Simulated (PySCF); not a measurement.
**C₃H₇NO₂: NMR shifts in gas and solvents**

Aim: compute the NMR shifts of C₃H₇NO₂ (`CC(C)[N+](=O)[O-]`), and see what a dielectric continuum does where one was used.

The runs use PySCF 2.14.0, with density-fitted response routines of our own; the level of theory stands in each step. All values are computed, except where a source is named. Atoms count from 0, in the outputs and in this text.

**The experiment to reproduce.**

From Pretsch, Buehlmann, Badertscher, Structure Determination of Organic Compounds, 4th ed. (2009), for a solution: 13C shift of C1 against TMS 78.8 ppm; 13C shift of C0, C2 against TMS 20.8 ppm; 1H shift of H9 against TMS 4.44 ppm; 1H shift of H6, H7, H8, H10, H11, H12 against TMS 1.53 ppm.

The runs below are set against these values where they give the same quantity.

## 1. The molecule as given

13 atoms, charge 0, multiplicity 1; geometry from: GFN2-xTB. The atoms were then displaced at random by about 0.01 Å, so the start is not that level's minimum.

Bonds of the start (Å): C0–C1 1.53, C1–C2 1.51, C1–N3 1.48, N3–O4 1.22, N3–O5 1.20, C0–H6 1.07, C0–H7 1.10, C0–H8 1.05, C1–H9 1.08, C2–H10 1.08, C2–H11 1.11, C2–H12 1.09.

## 2. Relaxing the molecule at PBE0-D3(BJ)/def2-TZVP

The job: settings as JSON, then the geometry in Å.

```
{"job": {"xc": "PBE0", "basis": "def2-TZVP", "d3": "d3bj", "grid": 2, "shake": 0.01, "kind": "geom"}, "charge": 0, "multiplicity": 1}
C     -0.907230    -1.069010     0.025040
C     -0.173490     0.220980    -0.345860
C      1.315660    -0.013030    -0.414870
N     -0.396900     1.240190     0.708910
O     -0.965520     2.259620     0.361820
O     -0.096990     0.968620     1.835150
H     -0.598560    -1.398900     0.998920
H     -1.984020    -0.854430     0.041300
H     -0.728050    -1.811710    -0.695250
H     -0.543350     0.651310    -1.268550
H      1.549370    -0.777200    -1.137430
H      1.701930    -0.345000     0.570600
H      1.832960     0.911690    -0.690100
```

Command:

```console
$ OMP_NUM_THREADS=1 python probes_run.py task.json out
```

The driver reads the jobs from task.json and runs them one after another.

The log of the run:

```text
step   0  E = -323.42148601  max force = 0.038284
step   1  E = -323.42498327  max force = 0.007646
step   2  E = -323.42518576  max force = 0.006156
step   3  E = -323.42536625  max force = 0.003067
step   4  E = -323.42542396  max force = 0.004317
step   5  E = -323.42548640  max force = 0.000776
step   6  E = -323.42551511  max force = 0.000824
step   7  E = -323.42556079  max force = 0.000889
step   8  E = -323.42557889  max force = 0.000630
step   9  E = -323.42558114  max force = 0.000226
optimisation converged
```

Run time: 3.5 min. Hardware: 1 thread of Intel Xeon Platinum 8488C, shared host; peak memory 1.1 GiB.

Along the way:

```
step  energy from step 0 (eV)  largest force component (eV/Å)
   0                   0.0000                          1.9686
   1                  -0.0952                          0.3932
   2                  -0.1007                          0.3166
   3                  -0.1056                          0.1577
   4                  -0.1072                          0.2220
   5                  -0.1089                          0.0399
   6                  -0.1096                          0.0424
   7                  -0.1109                          0.0457
   8                  -0.1114                          0.0324
   9                  -0.1114                          0.0116
```

Distances of close pairs at the start and the end, largest changes first:

| bond | before (Å) | after (Å) | change (Å) |
| --- | --- | --- | --- |
| C0–H8 | 1.050 | 1.091 | +0.041 |
| C1–N3 | 1.484 | 1.510 | +0.027 |
| C2–H11 | 1.109 | 1.090 | -0.019 |
| C0–H6 | 1.074 | 1.091 | +0.017 |
| C0–C1 | 1.530 | 1.514 | -0.015 |
| C2–H10 | 1.077 | 1.091 | +0.014 |
| N3–O5 | 1.197 | 1.210 | +0.013 |
| N3–O4 | 1.218 | 1.210 | -0.008 |

The end geometry stands in the next job.

```csv
at the end point,value
"rotational constants (GHz, main isotopes)","5.220, 2.930, 2.733"
dipole moment (D),3.79
```

## 3. Nuclear shieldings: PBE0/pcSseg-2

The job: settings as JSON, then the geometry in Å.

```
{"job": {"kind": "nmr", "xc": "PBE0", "basis": "pcSseg-2"}, "charge": 0, "multiplicity": 1}
C     -1.061975    -0.900419    -0.120479
C     -0.095562     0.246589    -0.329283
C      1.355463    -0.183188    -0.310269
N     -0.315512     1.259503     0.769204
O     -0.716717     2.353694     0.444547
O     -0.079684     0.906026     1.901977
H     -0.857874    -1.402779     0.825796
H     -2.097000    -0.554624    -0.122544
H     -0.940422    -1.620285    -0.931615
H     -0.331932     0.797459    -1.238828
H      1.529010    -0.883852    -1.128744
H      1.594373    -0.678277     0.631512
H      2.025080     0.668489    -0.441639
```

Method: GIAO PBE0/pcSseg-2 NMR shielding, non-relativistic, gas phase.

The log of the run:

```text
coarse grid: 10832 points
cycle   1  E = -323.1808831642  dE =  1.050e+00  |g| = 1.155e+00  |ddm| = 2.391e+00
cycle   2  E = -322.6890844875  dE =  4.918e-01  |g| = 2.125e+00  |ddm| = 1.683e+00
cycle   3  E = -323.4141194969  dE = -7.250e-01  |g| = 1.188e-01  |ddm| = 1.143e+00
cycle   4  E = -323.4157648496  dE = -1.645e-03  |g| = 8.773e-02  |ddm| = 1.354e-01
cycle   5  E = -323.4170677707  dE = -1.303e-03  |g| = 4.430e-02  |ddm| = 6.755e-02
cycle   6  E = -323.4174204404  dE = -3.527e-04  |g| = 8.276e-03  |ddm| = 2.674e-02
cycle   7  E = -323.4174332682  dE = -1.283e-05  |g| = 1.947e-03  |ddm| = 6.043e-03
cycle   8  E = -323.4174340239  dE = -7.558e-07  |g| = 4.283e-04  |ddm| = 1.745e-03
final grid: 104640 points
cycle   9  E = -323.4166559569  dE = -8.444e-05  |g| = 1.215e-02  |ddm| = 5.239e-02
cycle  10  E = -323.4166078418  dE =  4.812e-05  |g| = 2.053e-02  |ddm| = 1.856e-02
cycle  11  E = -323.4166836450  dE = -7.580e-05  |g| = 1.930e-03  |ddm| = 1.168e-02
cycle  12  E = -323.4166843656  dE = -7.206e-07  |g| = 3.926e-04  |ddm| = 1.170e-03
cycle  13  E = -323.4166843711  dE = -5.496e-09  |g| = 3.745e-04  |ddm| = 4.632e-04
cycle  14  E = -323.4166843962  dE = -2.509e-08  |g| = 7.731e-05  |ddm| = 2.292e-04
cycle  15  E = -323.4166843973  dE = -1.139e-09  |g| = 1.660e-05  |ddm| = 5.972e-05
cycle  16  E = -323.4166843974  dE = -5.423e-11  |g| = 2.664e-06  |ddm| = 9.870e-06
converged SCF energy = -323.4166843974

GIAO shielding tensors (ppm)
atom      isotropic    diamagn.    paramagn.     s11        s22        s33       span
  0 C      162.490     243.083     -80.593    147.661    153.525    186.283     38.622
  1 C      101.467     246.602    -145.135     70.248     72.653    161.499     91.251
  2 C      162.887     243.094     -80.207    147.958    154.689    186.013     38.055
  3 N     -175.414     308.187    -483.602   -292.826   -283.022     49.606    342.432
  4 O     -343.771     393.330    -737.101   -723.325   -427.342    119.355    842.679
  5 O     -303.754     395.952    -699.706   -668.513   -442.047    199.298    867.810
  6 H       29.822      30.547      -0.725     26.418     28.746     34.302      7.884
  7 H       29.999      29.381       0.617     25.942     27.787     36.266     10.324
  8 H       30.494      30.157       0.337     26.932     28.407     36.143      9.212
  9 H       26.906      31.838      -4.932     25.199     25.591     29.928      4.729
 10 H       30.522      30.171       0.351     26.942     28.430     36.193      9.252
 11 H       29.762      30.541      -0.779     26.408     28.605     34.272      7.864
 12 H       30.037      29.397       0.640     26.004     27.756     36.351     10.346
```

It took 51 s on 1 thread of Intel Xeon Platinum 8488C, shared host; peak memory 1.2 GiB.

Shifts follow as δ = σ(reference) − σ, with reference shieldings (ppm) from runs at the same level and on the same kind of geometry: 1H TMS 31.52, 13C TMS 186.0, 15N NH3 263.8, 17O H2O 329.5. The references are single molecules in the gas phase, so shifts against H2O, NH3, PH3, H3PO4 or CFCl3 are not on the usual liquid scales and can be off by tens of ppm. Atoms listed in one row are averaged.

```
                    atoms                        environment  σ (ppm)  δ (ppm)  measured
                       C1                 sp3 CH bonded to N    101.5     84.6      78.8
                   C0, C2                      methyl carbon    162.7     23.3      20.8
                       H9  hydrogen on an sp3 CH bonded to N    26.91     4.62      4.44
H6, H7, H8, H10, H11, H12        hydrogen on a methyl carbon    30.11     1.42      1.53
                       N3                     nitro nitrogen   -175.4    439.2         –
                   O4, O5                 oxygen bonded to N   -323.8    653.3         –
```

Measured data from: solution, not stated per compound (mostly CDCl3 or CCl4); Pretsch, Buehlmann, Badertscher, Structure Determination of Organic Compounds, 4th ed. (2009), against TMS.

Charges from the same density, by scheme (e):

```
 atoms  Mulliken    IAO  Hirshfeld  ESP fit
C0, C2     -0.06  -0.44      -0.12    -0.52
    C1      0.06  -0.04       0.02     0.34
    N3      0.36   0.58       0.23     0.69
O4, O5     -0.32  -0.39      -0.19    -0.44
```

Mayer bond orders: C0–C1 0.97, C1–C2 0.98, C1–N3 0.81, N3–O4 1.62, N3–O5 1.62.

## 4. NMR shieldings: KT3/pcSseg-2

Same as in step 3 but for these lines:

```diff
@@ -1,2 +1,2 @@
-{"job": {"kind": "nmr", "xc": "PBE0", "basis": "pcSseg-2"}, "charge": 0, "multiplicity": 1}
+{"job": {"kind": "nmr", "xc": "KT3", "basis": "pcSseg-2", "pop": false}, "charge": 0, "multiplicity": 1}
 C     -1.061975    -0.900419    -0.120479
```

Level: GIAO KT3/pcSseg-2 NMR shielding, non-relativistic, gas phase.

The log of the run:

```text
coarse grid: 10832 points
cycle   1  E = -328.1587077046  dE =  9.450e-01  |g| = 1.260e+00  |ddm| = 2.404e+00
cycle   2  E = -327.1956194061  dE =  9.631e-01  |g| = 2.665e+00  |ddm| = 2.740e+00
cycle   3  E = -328.4329049113  dE = -1.237e+00  |g| = 2.518e-01  |ddm| = 2.169e+00
cycle   4  E = -328.4332649732  dE = -3.601e-04  |g| = 2.707e-01  |ddm| = 3.537e-01
cycle   5  E = -328.4420657781  dE = -8.801e-03  |g| = 1.808e-01  |ddm| = 2.261e-01
cycle   6  E = -328.4488065517  dE = -6.741e-03  |g| = 1.635e-02  |ddm| = 1.120e-01
cycle   7  E = -328.4488579240  dE = -5.137e-05  |g| = 5.356e-03  |ddm| = 1.678e-02
cycle   8  E = -328.4488643445  dE = -6.420e-06  |g| = 1.108e-03  |ddm| = 5.852e-03
final grid: 104640 points
cycle   9  E = -328.4664060824  dE = -4.933e-04  |g| = 1.333e-02  |ddm| = 1.483e-01
cycle  10  E = -328.4663217724  dE =  8.431e-05  |g| = 2.534e-02  |ddm| = 2.610e-02
cycle  11  E = -328.4664327692  dE = -1.110e-04  |g| = 4.156e-03  |ddm| = 1.747e-02
cycle  12  E = -328.4664359658  dE = -3.197e-06  |g| = 9.666e-04  |ddm| = 3.356e-03
cycle  13  E = -328.4664361181  dE = -1.523e-07  |g| = 5.044e-04  |ddm| = 1.086e-03
cycle  14  E = -328.4664361533  dE = -3.518e-08  |g| = 3.345e-04  |ddm| = 4.530e-04
cycle  15  E = -328.4664361760  dE = -2.273e-08  |g| = 5.423e-05  |ddm| = 2.245e-04
cycle  16  E = -328.4664361767  dE = -6.642e-10  |g| = 8.834e-06  |ddm| = 4.877e-05
converged SCF energy = -328.4664361767

GIAO shielding tensors (ppm)
atom      isotropic    diamagn.    paramagn.     s11        s22        s33       span
  0 C      159.199     243.382     -84.183    144.454    149.548    183.594     39.140
  1 C      100.520     247.563    -147.043     70.675     75.045    155.840     85.166
  2 C      159.634     243.361     -83.727    144.834    150.707    183.361     38.526
  3 N     -139.243     307.987    -447.230   -240.735   -218.808     41.813    282.548
  4 O     -299.417     393.173    -692.590   -633.298   -368.204    103.251    736.549
  5 O     -261.907     396.721    -658.628   -588.980   -383.348    186.609    775.589
  6 H       29.965      31.097      -1.132     26.866     28.956     34.073      7.207
  7 H       30.040      29.541       0.499     26.216     27.966     35.937      9.721
  8 H       30.581      30.427       0.154     27.201     28.631     35.911      8.710
  9 H       27.013      31.857      -4.844     25.484     25.734     29.822      4.338
 10 H       30.609      30.425       0.184     27.213     28.656     35.957      8.744
 11 H       29.916      31.078      -1.162     26.863     28.834     34.051      7.188
 12 H       30.081      29.533       0.549     26.273     27.942     36.029      9.756
```

Wall time 61 s (1 thread of Intel Xeon Platinum 8488C, shared host); peak memory 1 GiB.

In short: δ C1 82.7, C0 23.8, N3 400.3, O4 606.0, H9 4.62, H6 1.43 ppm (means over like atoms).

## 5. NMR shieldings: wB97X-D/pcSseg-2

Same as in step 4 but for these lines:

```diff
@@ -1,2 +1,2 @@
-{"job": {"kind": "nmr", "xc": "KT3", "basis": "pcSseg-2", "pop": false}, "charge": 0, "multiplicity": 1}
+{"job": {"kind": "nmr", "xc": "wB97X-D", "basis": "pcSseg-2", "pop": false}, "charge": 0, "multiplicity": 1}
 C     -1.061975    -0.900419    -0.120479
```

With the program's defaults for keys left out, this is: GIAO wB97X-D/pcSseg-2 NMR shielding, non-relativistic, gas phase.

The log of the run:

```text
coarse grid: 10832 points
cycle   1  E = -323.4087456101  dE =  1.207e+00  |g| = 1.223e+00  |ddm| = 2.393e+00
cycle   2  E = -323.1529129300  dE =  2.558e-01  |g| = 1.841e+00  |ddm| = 1.484e+00
cycle   3  E = -323.6735060366  dE = -5.206e-01  |g| = 7.170e-02  |ddm| = 8.820e-01
cycle   4  E = -323.6743399725  dE = -8.339e-04  |g| = 3.268e-02  |ddm| = 5.994e-02
cycle   5  E = -323.6745543551  dE = -2.144e-04  |g| = 1.099e-02  |ddm| = 2.780e-02
cycle   6  E = -323.6745717530  dE = -1.740e-05  |g| = 7.299e-03  |ddm| = 8.996e-03
cycle   7  E = -323.6745815034  dE = -9.750e-06  |g| = 1.735e-03  |ddm| = 4.365e-03
final grid: 104640 points
cycle   8  E = -323.6720466289  dE = -2.481e-04  |g| = 7.520e-03  |ddm| = 5.620e-02
cycle   9  E = -323.6720457917  dE =  8.371e-07  |g| = 8.670e-03  |ddm| = 1.069e-02
cycle  10  E = -323.6720592192  dE = -1.343e-05  |g| = 1.911e-03  |ddm| = 5.239e-03
cycle  11  E = -323.6720597321  dE = -5.130e-07  |g| = 8.895e-04  |ddm| = 1.382e-03
cycle  12  E = -323.6720598617  dE = -1.296e-07  |g| = 3.892e-04  |ddm| = 6.113e-04
cycle  13  E = -323.6720598873  dE = -2.556e-08  |g| = 4.875e-05  |ddm| = 2.367e-04
cycle  14  E = -323.6720598886  dE = -1.306e-09  |g| = 2.546e-05  |ddm| = 1.040e-04
cycle  15  E = -323.6720598890  dE = -3.828e-10  |g| = 7.294e-06  |ddm| = 4.002e-05
converged SCF energy = -323.6720598890

GIAO shielding tensors (ppm)
atom      isotropic    diamagn.    paramagn.     s11        s22        s33       span
  0 C      162.812     242.760     -79.948    148.290    154.015    186.130     37.839
  1 C      100.847     245.763    -144.917     68.938     71.435    162.168     93.231
  2 C      163.172     242.752     -79.581    148.548    155.115    185.852     37.304
  3 N     -182.514     308.904    -491.418   -303.639   -293.933     50.032    353.671
  4 O     -348.776     392.740    -741.516   -732.067   -435.993    121.732    853.799
  5 O     -309.312     395.050    -704.362   -676.236   -449.844    198.144    874.380
  6 H       29.906      30.531      -0.624     26.454     28.843     34.422      7.968
  7 H       30.124      29.321       0.803     26.065     27.916     36.392     10.327
  8 H       30.595      30.168       0.427     27.029     28.505     36.250      9.221
  9 H       27.073      31.766      -4.693     25.355     25.787     30.078      4.723
 10 H       30.622      30.175       0.446     27.039     28.527     36.299      9.260
 11 H       29.843      30.522      -0.679     26.442     28.699     34.389      7.947
 12 H       30.161      29.344       0.817     26.128     27.883     36.471     10.342
```

Wall time 60 s (1 thread of Intel Xeon Platinum 8488C, shared host); peak memory 1.5 GiB.

In short: δ C1 85.4, C0 23.3, N3 444.7, O4 657.3, H9 4.56, H6 1.43 ppm (means over like atoms).

[end of part 1 of 2]
